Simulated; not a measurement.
# LiPH₂ (triplet): one geometry, many settings at distance P1–H4 = 2.235 Å, part 2 of 2

Gaussian basis; the settings change from run to run. Earlier steps stand in the parts before.

### Step 8. CCSD on UHF/6-31G

The input, in.yaml:

```yaml
crystal:
  periodic: [false, false, false]
  atoms:
    - {symbol: P, position_ang: [0.000000, 0.047060, 0.483195]}
    - {symbol: Li, position_ang: [0.000000, 0.018631, -2.583209]}
    - {symbol: H, position_ang: [0.000000, 0.524041, 1.831121]}
    - {symbol: H, position_ang: [0.000000, -2.098478, 1.109208]}
basis:
  gaussian: {orbitals: 6-31G}
magnetization: {spin_polarized: true, initial_magnetization: 2}
hamiltonian: {pseudopotentials: {relativity: scalar}}
correlation: {method: ccsd, electrons: valence, diis_vectors: 2}
scf: {lower_state_search: off}
```

Started as:

```bash
$ dft run in.yaml --threads 1 --pin off --events-out ev --progress --plain --max-ram 2393MiB
```

What it wrote:

```text
Functional definition: HF
  name "HF"
  cite "Fock, Z. Phys. 61, 126 (1930) doi:10.1007/BF01340294"
  parent pbe
  exchange = exact_x
  correlation = 0
these checks for a lower state are left out or cut short: stability, starts, cluster_reference, orbital_swaps, neighbouring_geometries, increment
333 factors; integrals over basis functions are off by at most 2.5e-4 eV
mean field evaluation 1: about -9519.9335 eV, gradient 6.2e0 eV
mean field evaluation 2: about -9519.9777 eV, gradient 6.2e0 eV
mean field evaluation 4: about -9520.6728 eV, gradient 1.3e0 eV
mean field evaluation 8: about -9520.8329 eV, gradient 3.5e-1 eV
mean field evaluation 16: about -9521.1171 eV, gradient 7.4e-1 eV
mean field -9521.13649960 eV, -349.8953127022 hartree, gradient 3.8e-6 eV, S^2 2.537582; 0 other end points of the search recorded, 0 dependent functions left out
5 core orbitals not correlated: weight in the atoms' cores, before any rotation towards them, 1.000 or more for the frozen orbitals, at most 0.000 for the correlated occupied ones
reference -9521.13649960 eV, -349.8953127022 hartree; 6, 4 occupied and 15, 17 virtual orbitals, 333 factors
second order -1.14608496 eV of doubles, -0.00000000 eV of singles
cycle   1  -1.46102416 eV  change   -3.1e-1 eV  update   7.4e-2
cycle   2  -1.73227059 eV  change   -2.7e-1 eV  update   5.9e-2
cycle   3  -2.04612122 eV  change   -3.1e-1 eV  update   4.8e-2
cycle   4  -2.14013162 eV  change   -9.4e-2 eV  update   2.9e-2
cycle   5  -2.20142454 eV  change   -6.1e-2 eV  update   2.2e-2
cycle   6  -2.24471863 eV  change   -4.3e-2 eV  update   1.6e-2
cycle   7  -2.30315419 eV  change   -5.8e-2 eV  update   1.2e-2
cycle   8  -2.32253362 eV  change   -1.9e-2 eV  update   7.2e-3
cycle   9  -2.33547110 eV  change   -1.3e-2 eV  update   4.4e-3
cycle  10  -2.34292421 eV  change   -7.5e-3 eV  update   2.7e-3
cycle  11  -2.34875157 eV  change   -5.8e-3 eV  update   1.7e-3
cycle  12  -2.35254350 eV  change   -3.8e-3 eV  update   1.0e-3
cycle  13  -2.35494976 eV  change   -2.4e-3 eV  update   6.4e-4
cycle  14  -2.35654112 eV  change   -1.6e-3 eV  update   4.1e-4
cycle  15  -2.35715919 eV  change   -6.2e-4 eV  update   2.4e-4
cycle  16  -2.35733548 eV  change   -1.8e-4 eV  update   1.4e-4
cycle  17  -2.35737053 eV  change   -3.5e-5 eV  update   8.7e-5
cycle  18  -2.35733035 eV  change    4.0e-5 eV  update   5.7e-5
cycle  19  -2.35725314 eV  change    7.7e-5 eV  update   4.3e-5
cycle  20  -2.35716553 eV  change    8.8e-5 eV  update   3.2e-5
cycle  21  -2.35709550 eV  change    7.0e-5 eV  update   2.4e-5
cycle  22  -2.35702846 eV  change    6.7e-5 eV  update   1.9e-5
cycle  23  -2.35696727 eV  change    6.1e-5 eV  update   1.4e-5
cycle  24  -2.35693092 eV  change    3.6e-5 eV  update   1.0e-5
cycle  25  -2.35691357 eV  change    1.7e-5 eV  update   6.9e-6
cycle  26  -2.35690747 eV  change    6.1e-6 eV  update   4.4e-6
cycle  27  -2.35690724 eV  change    2.3e-7 eV  update   3.0e-6
cycle  28  -2.35690994 eV  change   -2.7e-6 eV  update   2.3e-6
cycle  29  -2.35691441 eV  change   -4.5e-6 eV  update   1.9e-6
cycle  30  -2.35691842 eV  change   -4.0e-6 eV  update   1.4e-6
cycle  31  -2.35692156 eV  change   -3.1e-6 eV  update   1.2e-6
Total energy: -9523.49342116 eV, -349.9819279721 hartree
Relativity: scalar
Checks for a lower state left out: stability, starts, cluster_reference, orbital_swaps, neighbouring_geometries, increment
```

Wall time 0.45 s (1 thread of Intel Xeon at 2.60GHz, shared host).

From the report: ⟨S²⟩ of the determinant 2.538 (pure triplet: 2.00); correlation -2.3569 eV; T1 0.107; largest double amplitude 0.21. The determinant is far from a pure spin state, so its energy mixes those of several spin states (harmless only where they are near-degenerate, as at dissociation).

### Step 9. CCSD(T)/6-31G*

The input, in.yaml:

```yaml
crystal:
  periodic: [false, false, false]
  atoms:
    - {symbol: P, position_ang: [0.000000, 0.047060, 0.483195]}
    - {symbol: Li, position_ang: [0.000000, 0.018631, -2.583209]}
    - {symbol: H, position_ang: [0.000000, 0.524041, 1.831121]}
    - {symbol: H, position_ang: [0.000000, -2.098478, 1.109208]}
basis:
  gaussian: {orbitals: "6-31G*"}
magnetization: {spin_polarized: false, initial_magnetization: 2}
hamiltonian: {xc: {name: r2SCAN}}
correlation: {method: ccsd_t, electrons: all}
accuracy: high
scf: {lower_state_search: light}
```

Launched as before.

What it wrote:

```text
Functional definition: r2SCAN
  name "r2SCAN"
  cite "Furness, Kaplan, Ning, Perdew & Sun, J. Phys. Chem. Lett. 11, 8208 (2020) doi:10.1021/acs.jpclett.0c02405"
  cite "Furness, Kaplan, Ning, Perdew & Sun, J. Phys. Chem. Lett. 11, 9248 (2020) doi:10.1021/acs.jpclett.0c03077"
  parent r2scan
  parameter k0 = 0.174
  parameter k1 = 0.065
  parameter a1 = 4.9479
  exchange = r2scan_x(k0 = k0, k1 = k1, a1 = a1)
  correlation = r2scan_c
708 factors; integrals over basis functions are off by at most 4.1e-9 eV
mean field evaluation 1: about -9518.3834 eV, gradient 1.2e1 eV
mean field evaluation 2: about -9518.3794 eV, gradient 1.2e1 eV
mean field evaluation 4: about -9519.8556 eV, gradient 5.9e0 eV
mean field evaluation 8: about -9520.1565 eV, gradient 8.9e-1 eV
mean field evaluation 16: about -9520.1705 eV, gradient 9.0e-8 eV
mean field evaluation 32: about -9519.9388 eV, gradient 2.6e-8 eV
mean field evaluation 64: about -9520.0219 eV, gradient 2.4e0 eV
mean field -9520.17053455 eV, -349.8598141412 hartree, gradient 3.0e-8 eV, S^2 2.000000; 4 other end points of the search recorded, 0 dependent functions left out
mean field evaluation 96: about -9501.8893 eV, gradient 1.1e-1 eV
unrestricted determinant -9501.89020889 eV, -349.1880245641 hartree, S^2 2.5717
reference -9500.99294590 eV, -349.1550507574 hartree; 11, 9 occupied and 27, 29 virtual orbitals, 708 factors
second order -3.38116446 eV of doubles, -0.29015917 eV of singles
cycle   1  -3.96480932 eV  change   -6.8e-1 eV  update   9.6e-2
cycle   2  -4.22059240 eV  change   -2.6e-1 eV  update   6.5e-2
cycle   3  -4.34529159 eV  change   -1.2e-1 eV  update   5.3e-2
cycle   4  -4.60047134 eV  change   -2.6e-1 eV  update   4.6e-2
cycle   5  -4.56625067 eV  change    3.4e-2 eV  update   2.9e-2
cycle   6  -4.63323436 eV  change   -6.7e-2 eV  update   2.3e-2
cycle   7  -4.69298395 eV  change   -6.0e-2 eV  update   1.2e-2
cycle   8  -4.68004180 eV  change    1.3e-2 eV  update   4.7e-3
cycle   9  -4.69219130 eV  change   -1.2e-2 eV  update   4.0e-3
cycle  10  -4.68915979 eV  change    3.0e-3 eV  update   1.4e-3
cycle  11  -4.69240910 eV  change   -3.2e-3 eV  update   1.2e-3
cycle  12  -4.69253016 eV  change   -1.2e-4 eV  update   5.0e-4
cycle  13  -4.69227574 eV  change    2.5e-4 eV  update   2.7e-4
cycle  14  -4.69251737 eV  change   -2.4e-4 eV  update   1.3e-4
cycle  15  -4.69243135 eV  change    8.6e-5 eV  update   7.6e-5
cycle  16  -4.69248870 eV  change   -5.7e-5 eV  update   3.4e-5
cycle  17  -4.69248164 eV  change    7.1e-6 eV  update   1.8e-5
cycle  18  -4.69248600 eV  change   -4.4e-6 eV  update   1.0e-5
cycle  19  -4.69248955 eV  change   -3.5e-6 eV  update   5.2e-6
cycle  20  -4.69249353 eV  change   -4.0e-6 eV  update   2.6e-6
cycle  21  -4.69249409 eV  change   -5.6e-7 eV  update   1.2e-6
cycle  22  -4.69249429 eV  change   -1.9e-7 eV  update   5.5e-7
cycle  23  -4.69249442 eV  change   -1.3e-7 eV  update   4.0e-7
cycle  24  -4.69249438 eV  change    3.1e-8 eV  update   2.6e-7
cycle  25  -4.69249445 eV  change   -6.9e-8 eV  update   1.6e-7
cycle  26  -4.69249443 eV  change    2.8e-8 eV  update   1.2e-7
cycle  27  -4.69249450 eV  change   -7.3e-8 eV  update   9.2e-8
cycle  28  -4.69249448 eV  change    1.7e-8 eV  update   6.5e-8
cycle  29  -4.69249385 eV  change    6.4e-7 eV  update   1.9e-7
cycle  30  -4.69249353 eV  change    3.1e-7 eV  update   1.0e-7
cycle  31  -4.69249335 eV  change    1.8e-7 eV  update   5.0e-8
cycle  32  -4.69249326 eV  change    8.4e-8 eV  update   2.8e-8
cycle  33  -4.69249323 eV  change    2.8e-8 eV  update   1.7e-8
cycle  34  -4.69249320 eV  change    3.1e-8 eV  update   1.1e-8
cycle  35  -4.69249319 eV  change    1.2e-8 eV  update   4.9e-9
cycle  36  -4.69249320 eV  change   -5.4e-9 eV  update   3.9e-9
cycle  37  -4.69249320 eV  change   -1.8e-9 eV  update   2.0e-9
cycle  38  -4.69249320 eV  change   7.9e-10 eV  update  7.3e-10
perturbative correction -0.18401003 eV, -0.0067622439 hartree
WARN: these amplitudes may be one of several solutions (largest doubles amplitude 0.18, level shift 2.71 eV)
Total energy: -9505.86944912 eV, -349.3342589456 hartree
```

Run time: 16 s. Hardware: 1 thread of Intel Xeon at 2.60GHz, shared host; peak memory 0.26 GiB.

From the report: correlation -4.8765 eV; T1 0.091; largest double amplitude 0.18. The orbitals are Kohn-Sham ones, so correlation energy and T1 don't compare with those on Hartree-Fock orbitals. The report flags that the cluster equations may have other roots.

### Step 10. NEVPT4(SD)(2,6)/6-31G

in.yaml: that of step 9 with these lines changed.

```diff
@@ -8,7 +8,5 @@
 basis:
-  gaussian: {orbitals: "6-31G*"}
+  gaussian: {orbitals: 6-31G}
 magnetization: {spin_polarized: false, initial_magnetization: 2}
-hamiltonian: {xc: {name: r2SCAN}}
-correlation: {method: ccsd_t, electrons: all}
-accuracy: high
-scf: {lower_state_search: light}
+correlation: {method: fic_nevpt4_sd, electrons: valence, active_space: {window: {electrons: 2, orbitals: 6}}}
+scf: {lower_state_search: off}
```

The command is unchanged.

What it wrote:

```text
Functional definition: HF
  name "HF"
  cite "Fock, Z. Phys. 61, 126 (1930) doi:10.1007/BF01340294"
  parent pbe
  exchange = exact_x
  correlation = 0
these checks for a lower state are left out or cut short: stability, starts, cluster_reference, orbital_swaps, neighbouring_geometries, increment
330 factors; integrals over basis functions are off by at most 2.5e-4 eV
mean field evaluation 1: about -9500.2742 eV, gradient 5.7e0 eV
mean field evaluation 2: about -9500.3165 eV, gradient 5.8e0 eV
mean field evaluation 4: about -9500.6744 eV, gradient 9.1e-1 eV
mean field evaluation 8: about -9500.7781 eV, gradient 1.0e0 eV
mean field evaluation 16: about -9500.8994 eV, gradient 1.9e-1 eV
mean field -9500.90137453 eV, -349.1516855718 hartree, gradient 2.4e-6 eV, S^2 2.000000; 0 other end points of the search recorded, 0 dependent functions left out
reference -9500.90137453 eV, -349.1516855718 hartree; 11, 9 occupied and 15, 17 virtual orbitals, 330 factors
state -9500.91018382 eV, -349.1520093070 hartree
state -9500.91018382 eV, -349.1520093070 hartree; corrected -9503.24513824 eV, -349.2378172996 hartree
WARN: 2 active orbitals are nearly empty or full. The corrections depend on them more than the energy does, and are more stable in an active space without them
Total energy: -9503.24513824 eV, -349.2378172996 hartree
Checks for a lower state left out: stability, starts, cluster_reference, orbital_swaps, neighbouring_geometries, increment
```

It took 1.2 s on 1 thread of Intel Xeon at 2.60GHz, shared host.

From the report: 18 determinants; active occupations 1.00, 1.00, 0.00, 0.00, 0.00, 0.00. The report marks this result as in doubt.

### Step 11. The runs in one table

Where basis and cores are those of an earlier FCI/6-31G run (-9503.6150 eV), and the state is the same kind, the miss against it is given. † marks a result that the program doubts.

```tsv
level	correlated	functions	energy (eV)	from FCI (meV)	time
CASCI(2,3)/6-31G		26	-9500.9014	2713.7	0.54 s
MP2 on UHF/6-31G	valence	26	-9502.7072		0.75 s
MRCISD+Q(relaxed)(6,6)/STO-3G	outside noble gas	16	-9396.2844		0.93 s
CCSD(T) on UHF/6-31++G**	outside noble gas	54	-9505.8913		14 s
MP2 on UHF/6-31G	valence	26	-9502.7072		0.93 s
HF/cc-pVDZ		42	-9502.9616		0.72 s
CCSD on UHF/6-31G (relativity set)	valence	26	-9523.4934		0.45 s
CCSD(T)/6-31G* (on r2SCAN orbitals) †	all	38	-9505.8694		16 s
NEVPT4(SD)(2,6)/6-31G †	valence	26	-9503.2451		1.2 s
```

### Step 12. Outcome

This closing draws on all 2 parts.

```
quantity                                        value
    runs                                            9
quickest   CCSD on UHF/6-31G (relativity set), 0.45 s
 slowest  CCSD(T)/6-31G* (on r2SCAN orbitals) †, 16 s
```

Total energies in different bases, with other cores or another treatment of relativity can't be set against each other. CCSD(T)/6-31G* (on r2SCAN orbitals) † took 36 times as long as CCSD on UHF/6-31G (relativity set); the jobs differ in more than the method. Hartree-Fock, CASSCF and CASCI lack dynamic correlation by design.
